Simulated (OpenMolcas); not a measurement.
# SiHF (SMILES F[SiH]), step by step, part 3 of 3

OpenMolcas 26.06.

### Step 6. The energy along one coordinate at MC-PDFT[tPBE](2,2)/ANO-RCC-VDZP (DKH2) (run 5)

File step5.inp:

```
>>> EXPORT MOLCAS_PRINT=2
>>> COPY $CurrDir/step2.RasOrb $Project.RasOrb
>>> ForEach K in (1, 2, 3, 4, 5, 6, 7, 8, 9)

&GATEWAY
 COORD
 $CurrDir/point$K.xyz
 BASIS
 ANO-RCC-VDZP
 GROUP
 NoSym

&SEWARD

&RASSCF
 FILEORB
 $Project.RasOrb
 SPIN
 1
 NACTEL
 2 0 0
 INACTIVE
 11
 RAS2
 2
 ORBLISTING
 Nothing
 ORBAPPEAR
 Compact

&MCPDFT
 KSDFT
 T:PBE
>>> EndDo
```

Run with:

```bash
$ export MOLCAS_MEM=1860
$ pymolcas step5.inp > step5.log
```

The log of the run:

```text
--- Start Module: gateway ---

                                              &GATEWAY

                       available to each process: 1.9 GB of memory, 1 thread

++    Symmetry information:
      ---------------------

                    Character Table for C1

                             E
                    a        1  x, y, xy, Rz, z, xz, Ry, yz, Rx, I
--

++    Basis set information:
      ----------------------

      Basis set label: F.ANO-RCC...3S2P1D.

      Electronic valence basis set:
      ------------------
      Associated Effective Charge   9.000000 au
      Associated Actual Charge      9.000000 au
      Nuclear Model: Point charge

      Shell  nPrim  nBasis  Cartesian Spherical Contaminant
         s      14       3        X
         p       9       2        X
         d       4       1                 X

      Basis set label: SI.ANO-RCC...4S3P1D.

      Electronic valence basis set:
      ------------------
      Associated Effective Charge  14.000000 au
      Associated Actual Charge     14.000000 au
      Nuclear Model: Point charge

      Shell  nPrim  nBasis  Cartesian Spherical Contaminant
         s      17       4        X
         p      12       3        X
         d       5       1                 X

      Basis set label: H.ANO-RCC...2S1P.

      Electronic valence basis set:
      ------------------
      Associated Effective Charge   1.000000 au
      Associated Actual Charge      1.000000 au
      Nuclear Model: Point charge

      Shell  nPrim  nBasis  Cartesian Spherical Contaminant
         s       8       2        X
         p       4       1        X
--

++    Molecular structure info:
      -------------------------

                    ************************************************
                    **** Cartesian Coordinates / bohr, angstrom ****
                    ************************************************

     Center  Label                x              y              z                     x              y              z
        1      F1              -1.926411      -0.209446      -1.092398             -1.019413      -0.110834      -0.578072
        2      SI2              0.486769       0.933838       0.374219              0.257587       0.494166       0.198028
        3      H3               1.686392      -1.357957       0.784803              0.892400      -0.718600       0.415300

                    ***************************************
                    *    InterNuclear Distances / bohr    *
                    ***************************************

               1 F1            2 SI2           3 H3
    1 F1       0.000000
    2 SI2      3.046556        0.000000
    3 H3       4.230285        2.619160        0.000000

                    *******************************************
                    *    InterNuclear Distances / angstrom    *
                    *******************************************

               1 F1            2 SI2           3 H3
    1 F1       0.000000
    2 SI2      1.612168        0.000000
    3 H3       2.238570        1.386000        0.000000
--

            Nuclear Potential Energy             48.83092075 au

--- Stop Module: gateway /rc=_RC_ALL_IS_WELL_ ---

--- Start Module: seward ---

                                              &SEWARD

                       available to each process: 1.9 GB of memory, 1 thread

               SEWARD will generate:
                  Multipole Moment integrals up to order  2
                  Kinetic Energy integrals
                  Nuclear Attraction integrals (point charge)
                  One-Electron Hamiltonian integrals
                  Velocity integrals
                  Relativistic Douglas-Kroll-Hess integrals:
                    - Parametrization         : EXP
                    - DKH order of Hamiltonian: 2
                    - DKH order of Properties : 0
                         - multipole moment operators
                         - electric potential operators
                         - contact operators
                  Orbital angular momentum around ( -0.4435   0.4330  -0.1978 )
                  Velocity quadrupole around ( -0.4435   0.4330  -0.1978 )
                  Atomic mean-field integrals
                  Two-Electron Repulsion integrals

                   Integrals are discarded if absolute value <: 1.00E-14
                   Integral cutoff threshold is set to       <: 1.00E-16

            Nuclear Potential Energy             48.83092075 au

      Basis set specifications :
      Symmetry species         a
      Basis functions           37

--- Stop Module: seward /rc=_RC_ALL_IS_WELL_ ---
--- Module seward spent 1 second ---

--- Start Module: rasscf ---

                                              &RASSCF

                       available to each process: 1.9 GB of memory, 1 thread

      Header of the ONEINT file:
      --------------------------

      OrdInt status: non-squared

      Cartesian coordinates in angstrom:
      -----------------------------------------------------
      No.  Label        X            Y            Z
      -----------------------------------------------------
       1   F1        -1.01941300  -0.11083400  -0.57807200
       2   SI2        0.25758700   0.49416600   0.19802800
       3   H3         0.89240000  -0.71860000   0.41530000
      -----------------------------------------------------
      Nuclear repulsion energy =   48.83092075

++    Wave function specifications:
      -----------------------------

[... 74 lines left out ...]
      Convergence after 11 iterations
[... 12 lines left out ...]
      conf/sym  11     Coeff  Weight
[... 14 lines left out ...]
      RASSCF energy for state  1                   -389.69112248
[... 42 lines left out ...]
      Dipole Moment (debye):
[... 106 lines left out ...]
      Wave function energy weight                0.00
[... 219 lines left out ...]
      Nuclear repulsion energy =   48.19289003
[... 89 lines left out ...]
      printout of CI-coefficients larger than  0.05 for root  1
[... 9 lines left out ...]
      *                                                    Final results                                                     *
[... 19 lines left out ...]
::    RASSCF root number  1 Total energy:   -389.70024332
[... 81 lines left out ...]
      Spin density orbitals for root   1 are written to the SPDORB.1 file
[... 116 lines left out ...]
      Total MCPDFT energy for state   1                                  -390.41710988
[... 236 lines left out ...]
      Convergence after 13 iterations
[... 12 lines left out ...]
      conf/sym  11     Coeff  Weight
[... 14 lines left out ...]
      RASSCF energy for state  1                   -389.69604093
[... 42 lines left out ...]
      Dipole Moment (debye):
[... 106 lines left out ...]
      Wave function energy weight                0.00
[... 219 lines left out ...]
      Nuclear repulsion energy =   47.00599043
[... 89 lines left out ...]
      printout of CI-coefficients larger than  0.05 for root  1
[... 9 lines left out ...]
      *                                                    Final results                                                     *
[... 19 lines left out ...]
::    RASSCF root number  1 Total energy:   -389.67915639
[... 81 lines left out ...]
      Spin density orbitals for root   1 are written to the SPDORB.1 file
[... 116 lines left out ...]
      Total MCPDFT energy for state   1                                  -390.39762898
[... 236 lines left out ...]
      Convergence after 15 iterations
[... 12 lines left out ...]
      conf/sym  11     Coeff  Weight
[... 14 lines left out ...]
      RASSCF energy for state  1                   -389.65254279
[... 42 lines left out ...]
      Dipole Moment (debye):
[... 106 lines left out ...]
      Wave function energy weight                0.00
[... 219 lines left out ...]
      Nuclear repulsion energy =   45.66471872
[... 89 lines left out ...]
      printout of CI-coefficients larger than  0.05 for root  1
[... 9 lines left out ...]
      *                                                    Final results                                                     *
[... 19 lines left out ...]
::    RASSCF root number  1 Total energy:   -389.62475143
[... 81 lines left out ...]
      Spin density orbitals for root   1 are written to the SPDORB.1 file
[... 116 lines left out ...]
      Total MCPDFT energy for state   1                                  -390.34164420
[... 236 lines left out ...]
      Convergence after 16 iterations
[... 12 lines left out ...]
      conf/sym  11     Coeff  Weight
[... 14 lines left out ...]
      RASSCF energy for state  1                   -389.60401902
[... 42 lines left out ...]
      Dipole Moment (debye):
[... 106 lines left out ...]
      Wave function energy weight                0.00
[... 219 lines left out ...]
      Nuclear repulsion energy =   44.49808206
[... 89 lines left out ...]
      printout of CI-coefficients larger than  0.05 for root  1
[... 9 lines left out ...]
      *                                                    Final results                                                     *
[... 19 lines left out ...]
::    RASSCF root number  1 Total energy:   -389.59296699
[... 81 lines left out ...]
      Spin density orbitals for root   1 are written to the SPDORB.1 file
[... 116 lines left out ...]
      Total MCPDFT energy for state   1                                  -390.30216885
[... 236 lines left out ...]
      Convergence after 14 iterations
[... 12 lines left out ...]
      conf/sym  11     Coeff  Weight
[... 14 lines left out ...]
      RASSCF energy for state  1                   -389.58964276
[... 42 lines left out ...]
      Dipole Moment (debye):
[... 11 lines left out ...]
      LoProp population analysis for root number:  1
      -----------------------------------------------

++    LoProp analysis:
      ----------------

++    Static properties:
      ------------------

      LoProp Charges per center

                   F1       SI2      H3
      Nuclear      9.0000  14.0000   1.0000
      Electronic  -9.5270 -13.4705  -1.0025

      Total       -0.5270   0.5295  -0.0025
--

      Natural Bond Order analysis for root number:  1

++    Natural Bond Order analysis
      ---------------------------
      Based on LoProp computed density
      -------------------------------------------------------------------------------------
      Atom A       Atom B       Bond Order
      -------------------------------------------------------------------------------------
      NBO located      1.000 non-bonded electrons on atom F1
      NBO located      1.000 non-bonded electrons on atom F1
      NBO located      0.995 non-bonded electrons on atom SI2
      NBO located      1.000 non-bonded electrons on atom SI2
      NBO located      0.998 non-bonded electrons on atom SI2
      NBO located      0.999 non-bonded electrons on atom SI2
      NBO located      0.999 non-bonded electrons on atom SI2
      The remaining    5.122 electrons are to be considered as diffuse
--

--

      Average orbitals are written to the RASORB file
      Natural orbitals for root   1 are written to the RASORB.1 file
      Spin density orbitals for root   1 are written to the SPDORB.1 file

--- Stop Module: rasscf /rc=_RC_ALL_IS_WELL_ ---

--- Start Module: mcpdft ---

                                              &MCPDFT

                       available to each process: 1.9 GB of memory, 1 thread

 ###############################################################################
 ###    WARNING: Deprecation warning: KSDF should be replaced                ###
 ###    with FUNC keyword                                                    ###
 ###############################################################################

++    Wave function specifications:
      -----------------------------

      Number of closed shell electrons          22
      Number of electrons in active shells       2
      Max number of holes in RAS1 space          0
      Max nr of electrons in RAS3 space          0
      Number of inactive orbitals               11
      Number of active orbitals                  2
      Number of secondary orbitals              24
      Spin quantum number                      0.0
      State symmetry                             1
      Number of CSFs                             3
      Number of RASSCF root(s) available         1
--

++    Orbital specifications:
      -----------------------

      Symmetry species                           1
                                                 a
      Frozen orbitals                            0
      Inactive orbitals                         11
      Active orbitals                            2
      RAS1 orbitals                              0
      RAS2 orbitals                              2
      RAS3 orbitals                              0
      Secondary orbitals                        24
      Deleted orbitals                           0
      Number of basis functions                 37
--

++    MCPDFT specifications:
      ----------------------

      Cholesky decomposition                     Off
      Type of calculation                        MC-PDFT
      On-Top Functional                          T:PBE
      Exchange scaling factor                    1.00
      Correlation scaling factor                 1.00
      Wave function energy weight                0.00
--

      Numerical integration parameters
      --------------------------------
      Radial quadrature type:                         MHL
      Size of radial grid:                            75
      Lebedev angular grid:                           29
      Angular grid pruned with the crowding factor:  3.00E+00
                                 and fading factor:  6.00E+00
      Screening threshold for integral computation:   1.00E-11
      Radial quadrature accuracy:                     1.00E-25
      Maximum batch size:                             128
      AO values are stored on disk

++    DFT functional specifications:
      ------------------------------
      Using Libxc version: 6.2.2
      Please cite the following reference:
      S. Lehtola, C. Steigemann, M. J.T. Oliveira, and M. A.L. Marques.,  SoftwareX 7, 1–5 (2018) doi:10.1016/j.softx.2017.11.002

      * Perdew, Burke & Ernzerhof
        - J. P. Perdew, K. Burke, and M. Ernzerhof.,  Phys. Rev. Lett. 77, 3865 (1996) doi:10.1103/PhysRevLett.77.3865
        - J. P. Perdew, K. Burke, and M. Ernzerhof.,  Phys. Rev. Lett. 78, 1396 (1997) doi:10.1103/PhysRevLett.78.1396
      * Perdew, Burke & Ernzerhof
        - J. P. Perdew, K. Burke, and M. Ernzerhof.,  Phys. Rev. Lett. 77, 3865 (1996) doi:10.1103/PhysRevLett.77.3865
        - J. P. Perdew, K. Burke, and M. Ernzerhof.,  Phys. Rev. Lett. 78, 1396 (1997) doi:10.1103/PhysRevLett.78.1396
--
   File JOBOLD not found -- use JOBIPH.
      The MO-coefficients are taken from the file:
      JOBIPH
 Reference MC-SCF energies taken from JOBIPH

++    MC-PDFT RESULTS, STATE 0001
      ---------------------------

      MCSCF reference energy                                             -389.58964276

      Integrated total density:                                                 24.000
      Integrated alpha density before functional transformation:                12.000
      Integrated  beta density before functional transformation:                12.000
      Integrated alpha density  after functional transformation:                12.981
      Integrated  beta density  after functional transformation:                11.019
      Integrated alpha tau     before functional transformation:                 0.000
      Integrated  beta tau     before functional transformation:                 0.000
      Integrated alpha tau      after functional transformation:                 0.000
      Integrated  beta tau      after functional transformation:                 0.000
      NOTE:
      Densities after transformation are intermediate quantities
      and should not be interpreted as real spin densities

      Exchange energy scaling factor                                          1.000000
      Correlation energy scaling factor                                       1.000000

      Integrated alpha exchange energy                                      -15.679911
      Integrated beta  exchange energy                                      -15.031446
      Integrated  correlation   energy                                       -0.817118

      Nuclear Repulsion energy                                             43.90234904
      CASSCF contribution energy                                         -358.76970692
      On-top energy                                                       -31.52847484

      Total MCPDFT energy for state   1                                  -390.29818177
--

::    MCPDFT root number  1 Total energy:   -390.29818177

--- Stop Module: mcpdft /rc=_RC_ALL_IS_WELL_ ---

>>> END FOREACH

.##################.
.# Happy landing! #.
.##################.

    Timing: Wall=24.07 User=18.73 System=4.09
```

Run time: 25 s. Hardware: 1 thread of Arm Neoverse V2, shared host; peak memory 0.41 GiB.

The scan, from its lowest point:

```csv
H3–Si2 (Å),energy (kJ/mol)
1.386,25.4
1.541,0.0
1.695,9.1
1.926,51.1
2.234,120.8
2.619,198.1
3.081,262.7
3.697,301.8
4.622,312.2
```

### Step 7. Summary of results

This closing draws on all 3 parts.

| quantity | value |
| --- | --- |
| run 1, HF/ANO-RCC-MB: total energy | -389.55758 Eh |
| run 1, HF/ANO-RCC-MB: dipole moment | 1.39 D |
| run 1, HF/ANO-RCC-MB: HOMO energy | -9.79 eV |
| run 1, HF/ANO-RCC-MB: LUMO energy | 0.57 eV |
| run 1, HF/ANO-RCC-MB: HOMO–LUMO gap | 10.36 eV |
| run 2, CASSCF(2,2)/ANO-RCC-VDZP: total energy | -389.70024 Eh |
| run 2, CASSCF(2,2)/ANO-RCC-VDZP: dipole moment (CASSCF density) | 1.49 D |
| run 3, CASPT2(2,2)/ANO-RCC-VDZP: lowest energy of the scan | -389.96622 Eh |
| run 4, SC-NEVPT2(2,2)/ANO-RCC-VDZP: lowest energy of the scan | -389.96220 Eh |
| run 5, MC-PDFT[tPBE](2,2)/ANO-RCC-VDZP: lowest energy of the scan | -390.41711 Eh |

In words: Mulliken charges (run 1, HF/ANO-RCC-MB) run from -0.58 on F1 to +0.72 on Si2. Mulliken charges (run 2, CASSCF(2,2)/ANO-RCC-VDZP) run from -0.47 on F1 to +0.58 on Si2; they depend strongly on the basis.
